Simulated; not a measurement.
# SiH+ (triplet): inputs that go wrong

3 inputs are run for SiH+ (triplet) as typed; the log has to tell whether the result can be used and what must change.

Computed with an electronic-structure code, Gaussian basis. Level: the settings change from run to run.

10 further runs of the same task are left out: 3 that didn't finish, 7 set aside as unsound or not needed.

## 1. The system

The geometry is a PBE0/def2-TZVP stationary point (not a proven minimum).

2 atoms, charge 1, spin multiplicity 3.

Atoms are counted from 1 here; the program's logs count them from 0.

Bond lengths: Si1–H2 1.547 Å.

## 2. Input 1

Input file in.yaml:

```yaml
crystal:
  periodic: [false, false, false]
  atoms:
    - {symbol: Si, position_ang: [0.000000, 0.000000, 0.000000]}
    - {symbol: H, position_ang: [0.000000, 0.000000, 1.547200]}
basis:
  gaussian: {orbitals: "6-31G*"}
total_charge: 1
magnetization: {spin_polarized: false, initial_magnetization: 3}
correlation: {method: bccd, electrons: outside_noble_gas}
accuracy: high
```

The run is started by

```
$ dft run in.yaml --threads 1 --pin off --events-out ev --progress --plain --max-ram 2393MiB
```

Log:

```text
Error: a molecule whose nuclei and cores have a total charge of 15 cannot have a net charge of 1 together with 3 unpaired electrons
```

Wall time 0.03 s (1 thread of AMD EPYC 7R43, shared host).

What is wrong: The run was refused. The number of unpaired electrons doesn't fit the electron count. Fix: make charge and initial_magnetization agree.

## 3. Input 2

Input file in.yaml:

```yaml
crystal:
  periodic: [false, false, false]
  atoms:
    - {symbol: Si, position_ang: [0.000000, 0.000000, 0.000000]}
    - {symbol: H, position_ang: [0.000000, 0.000000, 1.547200]}
basis:
  gaussian: {orbitals: cc-pVDZ}
total_charge: 1
magnetization: {spin_polarized: false, initial_magnetization: 2}
correlation: {method: mrci, electrons: outside_noble_gas}
```

Same command.

Log:

```text
Error: YAML parse error: error: line 10 column 23: unknown variant `mrci`, expected one of mp2, rpa, ccsd, ccsd_t, bccd, bccd_t, ccsdt, ccsdt_q, ccsdt_q_b, ccsdtq, fci, sc_nevpt2, fic_nevpt4_sd, fic_mrcisd_q, fic_mrcisd_q_relaxed
  --> <input>:10:23
   |
 8 | total_charge: 1
 9 | magnetization: {spin_polarized: false, initial_magnetization: 2}
10 | correlation: {method: mrci, electrons: outside_noble_gas}
   |                       ^ unknown variant `mrci`, expected one of mp2, rpa, ccsd, ccsd_t, bccd, bccd_t, ccsdt, ccsdt_q, ccsdt_q_b, ccsdtq, fci, sc_nevpt2, fic_nevpt4_sd, fic_mrcisd_q, fic_mrcisd_q_relaxed
```

Wall time 0.03 s (1 thread of AMD EPYC 7R43, shared host).

What is wrong: The run was refused. The method's name isn't one that the program knows. To mend it, name one from the list in the message.

## 4. Input 3

Input file in.yaml:

```yaml
crystal:
  periodic: [false, false, false]
  atoms:
    - {symbol: Si, position_ang: [0.000000, 0.000000, 0.000000]}
    - {symbol: H, position_ang: [0.000000, 0.000000, 1.547200]}
basis:
  gaussian: {orbitals: def2-SVP}
total_charge: 1
magnetization: {spin_polarized: false, initial_magnetization: 2}
correlation: {method: ccsd_t, frozen_orbitals: {Si: 9}}
accuracy: high
scf: {lower_state_search: full}
output: {forces: true}
```

The command is unchanged.

Log:

```text
Functional definition: HF
  name "HF"
  cite "Fock, Z. Phys. 61, 126 (1930) doi:10.1007/BF01340294"
  parent pbe
  exchange = exact_x
  correlation = 0
Error: "frozen_orbitals" has no count for H
```

It took 0.06 s on 1 thread of AMD EPYC 7R43, shared host.

**Diagnosis.** The run was refused. The frozen-orbital counts are incomplete or too large. Cure: leave frozen_orbitals out, or give each element a count that its core has.

## 5. Summary

| input | level | ended | cause | time |
| --- | --- | --- | --- | --- |
| 1 | BCCD on ROHF/6-31G* | refused | the number of unpaired electrons doesn't fit the electron count | 0.03 s |
| 2 | 'mrci'/cc-pVDZ | refused | the method's name isn't one that the program knows | 0.03 s |
| 3 | CCSD(T) on ROHF/def2-SVP | refused | the frozen-orbital counts are incomplete or too large | 0.06 s |

3 refused.
